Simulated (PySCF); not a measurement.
**C2H3ClO (acetyl chloride): B3LYP/cc-pVDZ**

Aim: the vertical singlet–triplet gap of C2H3ClO (acetyl chloride) at B3LYP/cc-pVDZ, from 2 runs. The job is set up through a Python script.

Program for the calculation: PySCF 2.14.0.

1 further run of the same task is left out (set aside as unsound or not needed).

**Measured values to compare with.**

NIST CCCBDB quotes, for the gas: dipole moment 2.72 D.

How close the calculation comes is told below.

## (1) The system as given

The species is C2H3ClO (7 atoms), meant as a singlet with charge 0. SMILES: `CC(=O)Cl`. The coordinates come from a PBE0-D4/def2-TZVP relaxation.

Bond lengths: C1–C2 1.491 Å, C2–O3 1.179 Å, C2–Cl4 1.794 Å, C1–H5 1.089 Å, C1–H6 1.091 Å, C1–H7 1.091 Å. Angles: C1–C2–O3 127.8°, C1–C2–Cl4 111.8°, O3–C2–Cl4 120.4°, C2–C1–H5 109.4°, C2–C1–H6 109.4°, C2–C1–H7 109.4°, H5–C1–H6 110.6°, H5–C1–H7 110.6°, H6–C1–H7 107.3°.

## (2) A single-point energy at B3LYP/cc-pVDZ

input.py reads:

```python
from pyscf import gto, dft

mol = gto.Mole()
mol.atom = '''
C    0.144710   0.666770   0.108700
C    0.017280  -0.815930   0.021550
O    0.681540  -1.630880   0.555040
Cl  -1.337090  -1.306820  -1.047030
H    0.973300   0.921250   0.767410
H   -0.788440   1.089970   0.484050
H    0.308710   1.075650  -0.889730
'''
mol.max_memory = 1860
mol.charge = 0
mol.basis = 'cc-pvdz'
mol.verbose = 4
mol.spin = 0
mol.build()

ks = dft.RKS(mol, xc='b3lyp')
ks.conv_tol = 1e-10
ks.grids.level = 5
ks.kernel()
if not ks.converged:
    ks = ks.newton().run(ks.mo_coeff, ks.mo_occ)

e_tot = ks.e_tot
print('E = %.10f Eh' % e_tot)
```

Started as:

```bash
OMP_NUM_THREADS=1 python input.py
```

The program printed:

```text
PySCF version 2.14.0

[INPUT] num. atoms = 7
[INPUT] num. electrons = 40
[INPUT] charge = 0
[INPUT] spin (= nelec alpha-beta = 2S) = 0
[INPUT] symmetry False subgroup None
[INPUT] Mole.unit = angstrom
[INPUT] Symbol           X                Y                Z      unit          X                Y                Z       unit  Magmom
[INPUT]  1 C      0.144710000000   0.666770000000   0.108700000000 AA    0.273462267486   1.260012688076   0.205413229740 Bohr   0.0
[INPUT]  2 C      0.017280000000  -0.815930000000   0.021550000000 AA    0.032654467432  -1.541884236816   0.040723597984 Bohr   0.0
[INPUT]  3 O      0.681540000000  -1.630880000000   0.555040000000 AA    1.287923942936  -3.081916542031   1.048873588179 Bohr   0.0
[INPUT]  4 Cl    -1.337090000000  -1.306820000000  -1.047030000000 AA   -2.526733903895  -2.469531894104  -1.978599944203 Bohr   0.0
[INPUT]  5 H      0.973300000000   0.921250000000   0.767410000000 AA    1.839270437039   1.740910192256   1.450194725252 Bohr   0.0
[INPUT]  6 H     -0.788440000000   1.089970000000   0.484050000000 AA   -1.489935665652   2.059744783992   0.914721930596 Bohr   0.0
[INPUT]  7 H      0.308710000000   1.075650000000  -0.889730000000 AA    0.583377351914   2.032683905888  -1.681346024809 Bohr   0.0

nuclear repulsion = 149.658224771017
number of shells = 29
number of NR pGTOs = 140
number of NR cGTOs = 75
basis = cc-pvdz
ecp = {}

******** <class 'pyscf.dft.rks.RKS'> ********
method = RKS
initial guess = minao
damping factor = 0
level_shift factor = 0
DIIS = <class 'pyscf.scf.diis.CDIIS'>
diis_start_cycle = 1
diis_space = 8
diis_damp = 0
SCF conv_tol = 1e-10
SCF conv_tol_grad = None
SCF max_cycles = 50
direct_scf = True
direct_scf_tol = 1e-13
XC library pyscf.dft.libxc version 7.0.0
    S. Lehtola, C. Steigemann, M. J.T. Oliveira, and M. A.L. Marques.,  SoftwareX 7, 1–5 (2018)
XC functionals = b3lyp
    P. J. Stephens, F. J. Devlin, C. F. Chabalowski, and M. J. Frisch.,  J. Phys. Chem. 98, 11623 (1994)
radial grids:
    Treutler-Ahlrichs [JCP 102, 346 (1995); DOI:10.1063/1.469408] (M4) radial grids

becke partition: Becke, JCP 88, 2547 (1988); DOI:10.1063/1.454033
pruning grids: <function nwchem_prune>
grids dens level: 5
symmetrized grids: False
atomic radii adjust function: <function treutler_atomic_radii_adjust>
small_rho_cutoff = 0
Set gradient conv threshold to 1e-05
Initial guess from minao.
tot grids = 242608
init E= -613.888857338157
  HOMO = -0.358394887971774  LUMO = -0.0836837815847393  gap/eV = 7.47527
cycle= 1 E= -613.33316374379  delta_E= 0.556  |g|= 0.838  |ddm|= 2.49
  HOMO = -0.175109162751846  LUMO = 0.00705748376720638  gap/eV = 4.95701
cycle= 2 E= -612.660831116146  delta_E= 0.672  |g|= 2.03  |ddm|= 2.03
  HOMO = -0.281214712159735  LUMO = -0.039226527087886  gap/eV = 6.58483
cycle= 3 E= -613.466036703121  delta_E= -0.805  |g|= 0.191  |ddm|= 1.61
  HOMO = -0.291187130915561  LUMO = -0.0300531930746502  gap/eV = 7.10582
cycle= 4 E= -613.474642994161  delta_E= -0.00861  |g|= 0.0851  |ddm|= 0.282
  HOMO = -0.299298993607116  LUMO = -0.0400822130259071  gap/eV = 7.05365
cycle= 5 E= -613.476337731397  delta_E= -0.00169  |g|= 0.0228  |ddm|= 0.0924
  HOMO = -0.296130809502814  LUMO = -0.0354599326960376  gap/eV = 7.09322
cycle= 6 E= -613.476466466059  delta_E= -0.000129  |g|= 0.00509  |ddm|= 0.0227
  HOMO = -0.296451286935322  LUMO = -0.0356815506583894  gap/eV = 7.09591
cycle= 7 E= -613.476472829138  delta_E= -6.36e-06  |g|= 0.00163  |ddm|= 0.00624
  HOMO = -0.296675165769835  LUMO = -0.0357996095436559  gap/eV = 7.09879
cycle= 8 E= -613.47647344665  delta_E= -6.18e-07  |g|= 0.000245  |ddm|= 0.00169
  HOMO = -0.296688095825974  LUMO = -0.0358054353891908  gap/eV = 7.09898
cycle= 9 E= -613.476473461992  delta_E= -1.53e-08  |g|= 4.87e-05  |ddm|= 0.000314
  HOMO = -0.296688999934245  LUMO = -0.0358031413476527  gap/eV = 7.09907
cycle= 10 E= -613.476473462634  delta_E= -6.42e-10  |g|= 6.7e-06  |ddm|= 5.52e-05
  HOMO = -0.296688647641791  LUMO = -0.0358025524098902  gap/eV = 7.09907
cycle= 11 E= -613.476473462649  delta_E= -1.56e-11  |g|= 2.75e-06  |ddm|= 9.74e-06
  HOMO = -0.296689205750763  LUMO = -0.0358027359269637  gap/eV = 7.09908
Extra cycle  E= -613.476473462646  delta_E= 3.07e-12  |g|= 5.53e-06  |ddm|= 6.53e-06
converged SCF energy = -613.476473462646
E = -613.4764734626 Eh
```

Wall time 15 s (1 thread of Arm Neoverse V1, shared host); peak memory 0.37 GiB.

## (3) The triplet

job.py reads:

```python
from pyscf import gto, dft

mol = gto.Mole()
mol.atom = '''
C      0.273462     1.260013     0.205413
C      0.032654    -1.541884     0.040724
O      1.287924    -3.081917     1.048874
Cl    -2.526734    -2.469532    -1.978600
H      1.839270     1.740910     1.450195
H     -1.489936     2.059745     0.914722
H      0.583377     2.032684    -1.681346
'''
mol.spin = 2
mol.basis = 'cc-pvdz'
mol.verbose = 4
mol.max_memory = 1860
mol.unit = 'bohr'
mol.build()

mf = dft.UKS(mol)
mf.xc = 'b3lyp'
mf.conv_tol = 1e-10
mf.grids.level = 5
mf.kernel()
if not mf.converged:
    mf = mf.newton().run(mf.mo_coeff, mf.mo_occ)

e_final = mf.e_tot
print(f'total energy: {e_final:.8f} hartree')
```

Started as:

```bash
OMP_NUM_THREADS=1 python job.py
```

The program printed:

```text
PySCF version 2.14.0

[INPUT] num. atoms = 7
[INPUT] num. electrons = 40
[INPUT] charge = 0
[INPUT] spin (= nelec alpha-beta = 2S) = 2
[INPUT] symmetry False subgroup None
[INPUT] Mole.unit = bohr
[INPUT] Symbol           X                Y                Z      unit          X                Y                Z       unit  Magmom
[INPUT]  1 C      0.144709858453   0.666770165063   0.108699878427 AA    0.273462000000   1.260013000000   0.205413000000 Bohr   0.0
[INPUT]  2 C      0.017279752645  -0.815929874682   0.021550212738 AA    0.032654000000  -1.541884000000   0.040724000000 Bohr   0.0
[INPUT]  3 O      0.681540030197  -1.630880242347   0.555040217927 AA    1.287924000000  -3.081917000000   1.048874000000 Bohr   0.0
[INPUT]  4 Cl    -1.337090050857  -1.306820056038  -1.047030029526 AA   -2.526734000000  -2.469532000000  -1.978600000000 Bohr   0.0
[INPUT]  5 H      0.973299768729   0.921249898263   0.767410145390 AA    1.839270000000   1.740910000000   1.450195000000 Bohr   0.0
[INPUT]  6 H     -0.788440176929   1.089970114306   0.484050036727 AA   -1.489936000000   2.059745000000   0.914722000000 Bohr   0.0
[INPUT]  7 H      0.308709813775   1.075650049802  -0.889729986871 AA    0.583377000000   2.032684000000  -1.681346000000 Bohr   0.0

nuclear repulsion = 149.658210784585
number of shells = 29
number of NR pGTOs = 140
number of NR cGTOs = 75
basis = cc-pvdz
ecp = {}

******** <class 'pyscf.dft.uks.UKS'> ********
method = UKS
initial guess = minao
damping factor = 0
level_shift factor = 0
DIIS = <class 'pyscf.scf.diis.CDIIS'>
diis_start_cycle = 1
diis_space = 8
diis_damp = 0
SCF conv_tol = 1e-10
SCF conv_tol_grad = None
SCF max_cycles = 50
direct_scf = True
direct_scf_tol = 1e-13
number electrons alpha = 21  beta = 19
XC library pyscf.dft.libxc version 7.0.0
    S. Lehtola, C. Steigemann, M. J.T. Oliveira, and M. A.L. Marques.,  SoftwareX 7, 1–5 (2018)
XC functionals = b3lyp
    P. J. Stephens, F. J. Devlin, C. F. Chabalowski, and M. J. Frisch.,  J. Phys. Chem. 98, 11623 (1994)
radial grids:
    Treutler-Ahlrichs [JCP 102, 346 (1995); DOI:10.1063/1.469408] (M4) radial grids

becke partition: Becke, JCP 88, 2547 (1988); DOI:10.1063/1.454033
pruning grids: <function nwchem_prune>
grids dens level: 5
symmetrized grids: False
atomic radii adjust function: <function treutler_atomic_radii_adjust>
small_rho_cutoff = 0
Set gradient conv threshold to 1e-05
tot grids = 242608
init E= -613.888856513124
[... the frontier-level lines of each cycle are left out ...]


cycle= 1 E= -613.021666186508  delta_E= 0.867  |g|= 0.664  |ddm|=    2


cycle= 2 E= -610.820752072879  delta_E=  2.2  |g|= 2.09  |ddm|= 7.22


cycle= 3 E= -613.217015532482  delta_E= -2.4  |g|= 0.402  |ddm|= 7.08


cycle= 4 E= -613.281191432777  delta_E= -0.0642  |g|= 0.219  |ddm|= 0.358


cycle= 5 E= -613.294402504595  delta_E= -0.0132  |g|= 0.122  |ddm|= 0.135


cycle= 6 E= -613.302549777812  delta_E= -0.00815  |g|= 0.0234  |ddm|= 0.159


cycle= 7 E= -613.302822327859  delta_E= -0.000273  |g|= 0.0082  |ddm|= 0.0303


cycle= 8 E= -613.30285681858  delta_E= -3.45e-05  |g|= 0.00156  |ddm|= 0.00832


cycle= 9 E= -613.302858271426  delta_E= -1.45e-06  |g|= 0.00055  |ddm|= 0.0024


cycle= 10 E= -613.302858504854  delta_E= -2.33e-07  |g|= 0.000132  |ddm|= 0.00084


cycle= 11 E= -613.302858527096  delta_E= -2.22e-08  |g|= 4.42e-05  |ddm|= 0.000307


cycle= 12 E= -613.302858531669  delta_E= -4.57e-09  |g|= 1.7e-05  |ddm|= 0.000159


cycle= 13 E= -613.302858532659  delta_E= -9.9e-10  |g|= 8.25e-06  |ddm|= 9.59e-05


cycle= 14 E= -613.302858532718  delta_E= -5.91e-11  |g|= 6.34e-06  |ddm|= 1.78e-05


Extra cycle  E= -613.30285853273  delta_E= -1.21e-11  |g|= 7.96e-06  |ddm|= 1.52e-05
converged SCF energy = -613.30285853273  <S^2> = 2.0065437  2S+1 = 3.0043593
total energy: -613.30285853 hartree
```

Wall time 32 s (1 thread of Arm Neoverse V1, shared host); peak memory 0.4 GiB.

## (4) Summary of results

Level: B3LYP/cc-pVDZ.

| quantity | value |
| --- | --- |
| singlet: total energy | -613.47647 Eh |
| singlet: dipole moment | 2.65 D |
| singlet: HOMO energy | -8.07 eV |
| singlet: LUMO energy | -0.97 eV |
| singlet: HOMO–LUMO gap | 7.10 eV |
| triplet: total energy | -613.30286 Eh |
| triplet: dipole moment | 1.64 D |
| triplet: HOMO energy (highest over α and β) | -3.35 eV |
| triplet: ⟨S²⟩ | 2.007 |
| vertical energy of the triplet above the singlet | 4.724 eV |

In words: At this shape the triplet lies 4.72 eV (456 kJ/mol) above the singlet. At B3LYP/cc-pVDZ: Experiment gives 2.72 D for the dipole moment (NIST CCCBDB), so the computed value is 0.07 D (2.4 %) too low.
